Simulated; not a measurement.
# CH2F (doublet): PBE, BLYP, r2SCAN, B97M-V, PBE0, B3LYP, wB97M-V, B2PLYP over vertical spin and charge gaps, def2-QZVPP, part 2 of 3

Gaussian basis; def2-QZVPP, all electrons in the functionals, frozen cores in the correlation of double hybrids and RPA.

## Step 14: B97M-V, charge 0, doublet

in.yaml

```yaml
crystal:
  periodic: [false, false, false]
  atoms:
    - {symbol: C, position_ang: [0.000000, 0.000000, 0.735382]}
    - {symbol: F, position_ang: [0.000000, 0.000000, -0.593604]}
    - {symbol: H, position_ang: [0.000000, 0.967665, 1.212911]}
    - {symbol: H, position_ang: [0.000000, -0.967666, 1.212911]}
basis:
  gaussian: {orbitals: "def2-QZVPP.json"}
magnetization: {spin_polarized: true, initial_magnetization: 1}
hamiltonian: {xc: {name: B97M-V}}
```

Run with:

```bash
dft run in.yaml --threads 1 --pin off --events-out ev --progress --plain --max-ram 2393MiB
```

Standard output (excerpt; [...] marks lines left out):

```text
Functional definition: B97M-V
  name "B97M-V"
  cite "Mardirossian & Head-Gordon, J. Chem. Phys. 142, 074111 (2015) doi:10.1063/1.4907719"
  cite "Becke, J. Chem. Phys. 107, 8554 (1997) doi:10.1063/1.475007"
  cite "Vydrov & Van Voorhis, J. Chem. Phys. 133, 244103 (2010) doi:10.1063/1.3521275"
  # Of w^i u^j: cxij and so on, Table III.
[...]
  gx(w, u) = cx00 + cx01*u + cx02*u^2 + (cx10 + cx11*u)*w
[...]
  gos(w, u) = cos00 + cos01*u + cos03*u^3 + cos10*w + cos32*w^3*u^2
[...]
      + integral(e_c_pw_mod_opposite_spin*gos(b97_w_opposite, b97_u_opposite)) + vv10(b, c)
486 factors; their error is unknown
[...]
mean field -3785.09481578 eV, -139.0996688506 hartree, gradient 3.3e-5 eV, S^2 0.755073; 0 other end points of the search recorded, 0 dependent functions left out
reference -3785.09486479 eV, -139.0996706517 hartree; 9, 8 occupied and 165, 166 virtual orbitals, 486 factors
Total energy: -3785.09486479 eV, -139.0996706517 hartree
```

Wall time 9.5 s (1 thread of Arm Neoverse V2, shared host); peak memory 0.27 GiB.

From the report: ⟨S²⟩ of the determinant 0.755 (pure doublet: 0.75).

## Step 15: B97M-V, charge 0, quartet

in.yaml: that of step 14 with these lines changed.

```diff
@@ -9,3 +9,3 @@
   gaussian: {orbitals: "def2-QZVPP.json"}
-magnetization: {spin_polarized: true, initial_magnetization: 1}
+magnetization: {spin_polarized: true, initial_magnetization: 3}
 hamiltonian: {xc: {name: B97M-V}}
```

The command is unchanged.

Standard output (excerpt; [...] marks lines left out):

```text
Functional definition: B97M-V
  name "B97M-V"
  cite "Mardirossian & Head-Gordon, J. Chem. Phys. 142, 074111 (2015) doi:10.1063/1.4907719"
  cite "Becke, J. Chem. Phys. 107, 8554 (1997) doi:10.1063/1.475007"
  cite "Vydrov & Van Voorhis, J. Chem. Phys. 133, 244103 (2010) doi:10.1063/1.3521275"
  # Of w^i u^j: cxij and so on, Table III.
[...]
  gx(w, u) = cx00 + cx01*u + cx02*u^2 + (cx10 + cx11*u)*w
[...]
  gos(w, u) = cos00 + cos01*u + cos03*u^3 + cos10*w + cos32*w^3*u^2
[...]
      + integral(e_c_pw_mod_opposite_spin*gos(b97_w_opposite, b97_u_opposite)) + vv10(b, c)
486 factors; their error is unknown
[...]
mean field -3775.14741339 eV, -138.7341085554 hartree, gradient 4.6e-6 eV, S^2 3.754918; 6 other end points of the search recorded, 0 dependent functions left out
reference -3775.14746251 eV, -138.7341103603 hartree; 10, 7 occupied and 164, 167 virtual orbitals, 486 factors
Total energy: -3775.14746251 eV, -138.7341103603 hartree
```

It took 75 s on 1 thread of Arm Neoverse V2, shared host; peak memory 0.34 GiB.

From the report: ⟨S²⟩ of the determinant 3.755 (pure quartet: 3.75).

From charge 0, doublet: +229.4 kcal/mol.

## Step 16: B97M-V, charge 1, singlet

in.yaml: that of step 15 with these lines changed.

```diff
@@ -9,3 +9,3 @@
   gaussian: {orbitals: "def2-QZVPP.json"}
-magnetization: {spin_polarized: true, initial_magnetization: 3}
+total_charge: 1
 hamiltonian: {xc: {name: B97M-V}}
```

The command is unchanged.

Standard output (excerpt; [...] marks lines left out):

```text
Functional definition: B97M-V
  name "B97M-V"
  cite "Mardirossian & Head-Gordon, J. Chem. Phys. 142, 074111 (2015) doi:10.1063/1.4907719"
  cite "Becke, J. Chem. Phys. 107, 8554 (1997) doi:10.1063/1.475007"
  cite "Vydrov & Van Voorhis, J. Chem. Phys. 133, 244103 (2010) doi:10.1063/1.3521275"
  # Of w^i u^j: cxij and so on, Table III.
[...]
  gx(w, u) = cx00 + cx01*u + cx02*u^2 + (cx10 + cx11*u)*w
[...]
  gos(w, u) = cos00 + cos01*u + cos03*u^3 + cos10*w + cos32*w^3*u^2
[...]
      + integral(e_c_pw_mod_opposite_spin*gos(b97_w_opposite, b97_u_opposite)) + vv10(b, c)
486 factors; their error is unknown
[...]
mean field -3775.81366735 eV, -138.7585929367 hartree, gradient 1.5e-5 eV, S^2 0.000000; 0 other end points of the search recorded, 0 dependent functions left out
reference -3775.81370026 eV, -138.7585941460 hartree; 8, 8 occupied and 166, 166 virtual orbitals, 486 factors
Total energy: -3775.81370026 eV, -138.7585941460 hartree
```

Run time: 7.5 s. Hardware: 1 thread of Arm Neoverse V2, shared host.

From charge 0, doublet: +214.0 kcal/mol.

## Step 17: B97M-V, charge 1, triplet

in.yaml: that of step 16 with these lines changed.

```diff
@@ -10,2 +10,3 @@
 total_charge: 1
+magnetization: {spin_polarized: true, initial_magnetization: 2}
 hamiltonian: {xc: {name: B97M-V}}
```

Launched as before.

Standard output (excerpt; [...] marks lines left out):

```text
Functional definition: B97M-V
  name "B97M-V"
  cite "Mardirossian & Head-Gordon, J. Chem. Phys. 142, 074111 (2015) doi:10.1063/1.4907719"
  cite "Becke, J. Chem. Phys. 107, 8554 (1997) doi:10.1063/1.475007"
  cite "Vydrov & Van Voorhis, J. Chem. Phys. 133, 244103 (2010) doi:10.1063/1.3521275"
  # Of w^i u^j: cxij and so on, Table III.
[...]
  gx(w, u) = cx00 + cx01*u + cx02*u^2 + (cx10 + cx11*u)*w
[...]
  gos(w, u) = cos00 + cos01*u + cos03*u^3 + cos10*w + cos32*w^3*u^2
[...]
      + integral(e_c_pw_mod_opposite_spin*gos(b97_w_opposite, b97_u_opposite)) + vv10(b, c)
486 factors; their error is unknown
[...]
mean field -3771.43130779 eV, -138.5975441932 hartree, gradient 1.3e-5 eV, S^2 2.005866; 0 other end points of the search recorded, 0 dependent functions left out
reference -3771.43134983 eV, -138.5975457384 hartree; 9, 7 occupied and 165, 167 virtual orbitals, 486 factors
Total energy: -3771.43134983 eV, -138.5975457384 hartree
```

Wall time 9.5 s (1 thread of Arm Neoverse V2, shared host); peak memory 0.27 GiB.

From the report: ⟨S²⟩ of the determinant 2.006 (pure triplet: 2.00).

From charge 0, doublet: +315.1 kcal/mol.

## Step 18: PBE0, charge 0, doublet

in.yaml: that of step 17 with these lines changed.

```diff
@@ -9,4 +9,4 @@
   gaussian: {orbitals: "def2-QZVPP.json"}
-total_charge: 1
-magnetization: {spin_polarized: true, initial_magnetization: 2}
-hamiltonian: {xc: {name: B97M-V}}
+magnetization: {spin_polarized: true, initial_magnetization: 1}
+hamiltonian: {xc: {name: PBE0}}
+output: {orbitals: {seedname: orbitals}}
```

Launched as before.

Standard output (excerpt; [...] marks lines left out):

```text
Functional definition: PBE0
  name "PBE0"
  cite "Adamo & Barone, J. Chem. Phys. 110, 6158 (1999) doi:10.1063/1.478522"
  cite "Perdew, Burke & Ernzerhof, Phys. Rev. Lett. 77, 3865 (1996) doi:10.1103/PhysRevLett.77.3865"
  parent pbe
[...]
486 factors; their error is unknown
[...]
mean field -3782.25427557 eV, -138.9952809230 hartree, gradient 6.9e-6 eV, S^2 0.755008; 0 other end points of the search recorded, 0 dependent functions left out
reference -3782.25430138 eV, -138.9952818718 hartree; 9, 8 occupied and 165, 166 virtual orbitals, 486 factors
Total energy: -3782.25430138 eV, -138.9952818718 hartree
```

Run time: 2.9 s. Hardware: 1 thread of Arm Neoverse V2, shared host.

From the report: ⟨S²⟩ of the determinant 0.755 (pure doublet: 0.75).

## Step 19: PBE0, charge 0, quartet

in.yaml: that of step 18 with these lines changed.

```diff
@@ -9,3 +9,3 @@
   gaussian: {orbitals: "def2-QZVPP.json"}
-magnetization: {spin_polarized: true, initial_magnetization: 1}
+magnetization: {spin_polarized: true, initial_magnetization: 3}
 hamiltonian: {xc: {name: PBE0}}
```

Launched as before.

Standard output (excerpt; [...] marks lines left out):

```text
Functional definition: PBE0
  name "PBE0"
  cite "Adamo & Barone, J. Chem. Phys. 110, 6158 (1999) doi:10.1063/1.478522"
  cite "Perdew, Burke & Ernzerhof, Phys. Rev. Lett. 77, 3865 (1996) doi:10.1103/PhysRevLett.77.3865"
  parent pbe
[...]
486 factors; their error is unknown
[...]
mean field -3772.23193186 eV, -138.6269665853 hartree, gradient 6.5e-6 eV, S^2 3.755626; 3 other end points of the search recorded, 0 dependent functions left out
reference -3772.23195629 eV, -138.6269674830 hartree; 10, 7 occupied and 164, 167 virtual orbitals, 486 factors
Total energy: -3772.23195629 eV, -138.6269674830 hartree
```

Wall time 25 s (1 thread of Arm Neoverse V2, shared host); peak memory 0.3 GiB.

From the report: ⟨S²⟩ of the determinant 3.756 (pure quartet: 3.75).

From charge 0, doublet: +231.1 kcal/mol.

## Step 20: PBE0, charge 1, singlet

in.yaml: that of step 19 with these lines changed.

```diff
@@ -9,3 +9,3 @@
   gaussian: {orbitals: "def2-QZVPP.json"}
-magnetization: {spin_polarized: true, initial_magnetization: 3}
+total_charge: 1
 hamiltonian: {xc: {name: PBE0}}
```

Launched as before.

Standard output (excerpt; [...] marks lines left out):

```text
Functional definition: PBE0
  name "PBE0"
  cite "Adamo & Barone, J. Chem. Phys. 110, 6158 (1999) doi:10.1063/1.478522"
  cite "Perdew, Burke & Ernzerhof, Phys. Rev. Lett. 77, 3865 (1996) doi:10.1103/PhysRevLett.77.3865"
  parent pbe
[...]
486 factors; their error is unknown
[...]
mean field -3772.85986528 eV, -138.6500427129 hartree, gradient 8.6e-6 eV, S^2 0.000000; 0 other end points of the search recorded, 0 dependent functions left out
reference -3772.85988181 eV, -138.6500433201 hartree; 8, 8 occupied and 166, 166 virtual orbitals, 486 factors
Total energy: -3772.85988181 eV, -138.6500433201 hartree
```

It took 1.7 s on 1 thread of Arm Neoverse V2, shared host.

From charge 0, doublet: +216.6 kcal/mol.

## Step 21: PBE0, charge 1, triplet

in.yaml: that of step 20 with these lines changed.

```diff
@@ -10,2 +10,3 @@
 total_charge: 1
+magnetization: {spin_polarized: true, initial_magnetization: 2}
 hamiltonian: {xc: {name: PBE0}}
```

The command is unchanged.

Standard output (excerpt; [...] marks lines left out):

```text
Functional definition: PBE0
  name "PBE0"
  cite "Adamo & Barone, J. Chem. Phys. 110, 6158 (1999) doi:10.1063/1.478522"
  cite "Perdew, Burke & Ernzerhof, Phys. Rev. Lett. 77, 3865 (1996) doi:10.1103/PhysRevLett.77.3865"
  parent pbe
[...]
486 factors; their error is unknown
[...]
mean field -3768.51990394 eV, -138.4905520754 hartree, gradient 1.2e-5 eV, S^2 2.005656; 0 other end points of the search recorded, 0 dependent functions left out
reference -3768.51992549 eV, -138.4905528671 hartree; 9, 7 occupied and 165, 167 virtual orbitals, 486 factors
Total energy: -3768.51992549 eV, -138.4905528671 hartree
```

It took 3.1 s on 1 thread of Arm Neoverse V2, shared host.

From the report: ⟨S²⟩ of the determinant 2.006 (pure triplet: 2.00).

From charge 0, doublet: +316.7 kcal/mol.

## Step 22: B3LYP, charge 0, doublet

in.yaml: that of step 21 with these lines changed.

```diff
@@ -9,5 +9,3 @@
   gaussian: {orbitals: "def2-QZVPP.json"}
-total_charge: 1
-magnetization: {spin_polarized: true, initial_magnetization: 2}
-hamiltonian: {xc: {name: PBE0}}
-output: {orbitals: {seedname: orbitals}}
+magnetization: {spin_polarized: true, initial_magnetization: 1}
+hamiltonian: {xc: {name: B3LYP}}
```

The command is unchanged.

Standard output (excerpt; [...] marks lines left out):

```text
Functional definition: B3LYP
  name "B3LYP"
  cite "Stephens, Devlin, Chabalowski & Frisch, J. Phys. Chem. 98, 11623 (1994) doi:10.1021/j100096a001"
  cite "Becke, Phys. Rev. A 38, 3098 (1988) doi:10.1103/PhysRevA.38.3098"
  cite "Lee, Yang & Parr, Phys. Rev. B 37, 785 (1988) doi:10.1103/PhysRevB.37.785"
  cite "Vosko, Wilk & Nusair, Can. J. Phys. 58, 1200 (1980) doi:10.1139/p80-159"
[...]
486 factors; their error is unknown
[...]
mean field -3786.33331972 eV, -139.1451830310 hartree, gradient 2.9e-5 eV, S^2 0.754081; 0 other end points of the search recorded, 0 dependent functions left out
reference -3786.33350995 eV, -139.1451900215 hartree; 9, 8 occupied and 165, 166 virtual orbitals, 486 factors
Total energy: -3786.33350995 eV, -139.1451900215 hartree
```

Run time: 3 s. Hardware: 1 thread of Arm Neoverse V2, shared host.

From the report: ⟨S²⟩ of the determinant 0.754 (pure doublet: 0.75).

## Step 23: B3LYP, charge 0, quartet

in.yaml: that of step 22 with these lines changed.

```diff
@@ -9,3 +9,3 @@
   gaussian: {orbitals: "def2-QZVPP.json"}
-magnetization: {spin_polarized: true, initial_magnetization: 1}
+magnetization: {spin_polarized: true, initial_magnetization: 3}
 hamiltonian: {xc: {name: B3LYP}}
```

The command is unchanged.

Standard output (excerpt; [...] marks lines left out):

```text
Functional definition: B3LYP
  name "B3LYP"
  cite "Stephens, Devlin, Chabalowski & Frisch, J. Phys. Chem. 98, 11623 (1994) doi:10.1021/j100096a001"
  cite "Becke, Phys. Rev. A 38, 3098 (1988) doi:10.1103/PhysRevA.38.3098"
  cite "Lee, Yang & Parr, Phys. Rev. B 37, 785 (1988) doi:10.1103/PhysRevB.37.785"
  cite "Vosko, Wilk & Nusair, Can. J. Phys. 58, 1200 (1980) doi:10.1139/p80-159"
[...]
486 factors; their error is unknown
[...]
mean field -3776.31842019 eV, -138.7771422616 hartree, gradient 4.7e-6 eV, S^2 3.754858; 4 other end points of the search recorded, 0 dependent functions left out
reference -3776.31861466 eV, -138.7771494081 hartree; 10, 7 occupied and 164, 167 virtual orbitals, 486 factors
Total energy: -3776.31861466 eV, -138.7771494081 hartree
```

It took 16 s on 1 thread of Arm Neoverse V2, shared host; peak memory 0.3 GiB.

From the report: ⟨S²⟩ of the determinant 3.755 (pure quartet: 3.75).

From charge 0, doublet: +230.9 kcal/mol.

## Step 24: B3LYP, charge 1, singlet

in.yaml: that of step 23 with these lines changed.

```diff
@@ -9,3 +9,3 @@
   gaussian: {orbitals: "def2-QZVPP.json"}
-magnetization: {spin_polarized: true, initial_magnetization: 3}
+total_charge: 1
 hamiltonian: {xc: {name: B3LYP}}
```

Same command.

Standard output (excerpt; [...] marks lines left out):

```text
Functional definition: B3LYP
  name "B3LYP"
  cite "Stephens, Devlin, Chabalowski & Frisch, J. Phys. Chem. 98, 11623 (1994) doi:10.1021/j100096a001"
  cite "Becke, Phys. Rev. A 38, 3098 (1988) doi:10.1103/PhysRevA.38.3098"
  cite "Lee, Yang & Parr, Phys. Rev. B 37, 785 (1988) doi:10.1103/PhysRevB.37.785"
  cite "Vosko, Wilk & Nusair, Can. J. Phys. 58, 1200 (1980) doi:10.1139/p80-159"
[...]
486 factors; their error is unknown
[...]
mean field -3776.95007913 eV, -138.8003552993 hartree, gradient 1.0e-5 eV, S^2 0.000000; 0 other end points of the search recorded, 0 dependent functions left out
reference -3776.95022550 eV, -138.8003606782 hartree; 8, 8 occupied and 166, 166 virtual orbitals, 486 factors
Total energy: -3776.95022550 eV, -138.8003606782 hartree
```

Run time: 2 s. Hardware: 1 thread of Arm Neoverse V2, shared host.

From charge 0, doublet: +216.4 kcal/mol.

## Step 25: B3LYP, charge 1, triplet

in.yaml: that of step 24 with these lines changed.

```diff
@@ -10,2 +10,3 @@
 total_charge: 1
+magnetization: {spin_polarized: true, initial_magnetization: 2}
 hamiltonian: {xc: {name: B3LYP}}
```

The command is unchanged.

Standard output (excerpt; [...] marks lines left out):

```text
Functional definition: B3LYP
  name "B3LYP"
  cite "Stephens, Devlin, Chabalowski & Frisch, J. Phys. Chem. 98, 11623 (1994) doi:10.1021/j100096a001"
  cite "Becke, Phys. Rev. A 38, 3098 (1988) doi:10.1103/PhysRevA.38.3098"
  cite "Lee, Yang & Parr, Phys. Rev. B 37, 785 (1988) doi:10.1103/PhysRevB.37.785"
  cite "Vosko, Wilk & Nusair, Can. J. Phys. 58, 1200 (1980) doi:10.1139/p80-159"
[...]
486 factors; their error is unknown
[...]
mean field -3772.53151531 eV, -138.6379760740 hartree, gradient 3.7e-5 eV, S^2 2.004883; 0 other end points of the search recorded, 0 dependent functions left out
reference -3772.53167561 eV, -138.6379819649 hartree; 9, 7 occupied and 165, 167 virtual orbitals, 486 factors
Total energy: -3772.53167561 eV, -138.6379819649 hartree
```

Wall time 3.5 s (1 thread of Arm Neoverse V2, shared host).

From the report: ⟨S²⟩ of the determinant 2.005 (pure triplet: 2.00).

From charge 0, doublet: +318.3 kcal/mol.

(Continued in part 3 of 3.)
